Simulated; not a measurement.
How hard is it to compress?

A comparison from first-principles data. Bulk modulus and its pressure derivative give the pressure that a small compression needs; a soft, simple solid makes a sensitive pressure gauge, a stiff one a good anvil or seat.

The yardstick is fcc Au. Hydrostatic compression by 2 % of the volume (V₀/V = 1.0204), no change of phase.

Data:

Levels of theory: B₀, B₀′: r²SCAN, Birch–Murnaghan fit of energy against volume; volume per atom: r²SCAN, relaxed cell.

The figures follow from the printed values by these rules: linear estimate = B₀ × compression; P = (B₀/B₀′)[(V₀/V)^B₀′ − 1]; modulus under load = B₀ + B₀′P; relative pressure = P/P_ref.

```
crystal            B₀ (GPa)  B₀′  V (Å³/atom)  measured B₀ (GPa)  linear estimate (GPa)  Murnaghan pressure (GPa)  modulus there (GPa)  pressure (relative)
-----------------  --------  ---  -----------  -----------------  ---------------------  ------------------------  -------------------  -------------------
BaF2 (fluorite)        61.0  4.7        19.81                  –                    1.2                     1.292                 67.1                 0.39
KF (rock salt)         35.3  4.9        18.80               34.2                   0.71                    0.7493                 39.0                 0.23
LuH2 (fluorite)        97.2  3.8        10.37                  –                    1.9                     2.040                  105                 0.62
fcc Au, reference       153  5.9        17.53                182                    3.1                     3.281                  172                 1.00
CdF2 (fluorite)         113  4.8        13.04                  –                    2.3                     2.396                  125                 0.73
MgF2 (rutile)           104  4.5        10.85                  –                    2.1                     2.199                  114                 0.67
```

Runs started from generated or typed cells of the structure named: fcc Au. Not checked to be the ambient phase: LuH2 (fluorite). Spin–orbit coupling is left out unless named.

Worked example:

Worked for BaF2:

1. linear estimate: 61.0 × 2/100 = 1.2 GPa
2. P = (61.0/4.7) × (1.0204^4.7 − 1) = 1.292 GPa
3. modulus there: 61.0 + 4.7 × 1.292 = 67.1 GPa
4. relative pressure: 1.292/3.281 = 0.39

Worked for fcc Au:

- linear estimate: 153 × 2/100 = 3.1 GPa
- P = (153/5.9) × (1.0204^5.9 − 1) = 3.281 GPa
- modulus there: 153 + 5.9 × 3.281 = 172 GPa

Result:

By relative pressure (highest first): fcc Au (1.00 ± 0.050), CdF2 (0.73 ± 0.037), MgF2 (0.67 ± 0.034), LuH2 (fluorite) (0.62 ± 0.031), BaF2 (0.39 ± 0.020), KF (0.23 ± 0.011). The ± follows from allowances picked for this note (B₀ 5 %, B₀′ 0.4), carried to first order and added in quadrature, each row's own inputs moving alone; ≈ joins neighbours closer than their two ± added in quadrature.

The usual expectation is that B₀ falls with volume per atom (a modulus is an energy per volume, so compact lattices are stiff). These rows show that weakly (rank correlation −0.37 over 6 rows).

B₀, computed minus measured: KF +3 %, fcc Au −16 %. The miss passes 2.5 times the allowance (10 % at least for gaps, and where none is set) for fcc Au; the cause may lie in the method, in the phase or state computed, or in the measured entry.

Caveats:

B₀′ is the least certain number of such a fit, often by half a unit. Where several phases of a formula are at hand, those over 0.1 eV/atom above the lowest were not drawn (by r²SCAN where it compared them, else by the largest value; a layered or molecular lowest phase counts only with a dispersion term); other phases could lie lower still. Rows were sampled with a lean to familiar crystals, related or not, whatever their agreement with measurement; tables with many equal figures were not kept. Limits of the draw: no layered crystals, B₀′ of 2 to 8; no unfamiliar magnets, and cubic perovskites only if shown or known to be stable. As a rule kept out of such tables: 4f compounds, open-shell compounds run without a Hubbard term, cells found unstable in the tests at hand, cells close to a higher symmetry, and runs set to a pressure or over 12 % in volume from the crystal's fullest run. A dash marks a value that is not given here.

A measured value of the kinds listed is shown where the reference table holds a checked lead value of that kind for the structure, not marked there as doubtful, approximate or recalled, whatever its agreement with ours; values from the Materials Project, the COD, web pages and sources after 2024 are not used, and direct gaps only where our runs find the gap direct. Sources of the measured entries: KF B₀ (0 K or low temperature; 4 K), as given in Doll et al. 1997, arXiv:cond-mat/9707218. fcc Au B₀ (static lattice; 0 K value with the zero-point phonon effect removed), as given in Mejia-Rodriguez et al. 2018, arXiv:1807.09216. Differences from them hold thermal and zero-point effects unless the basis says static lattice.
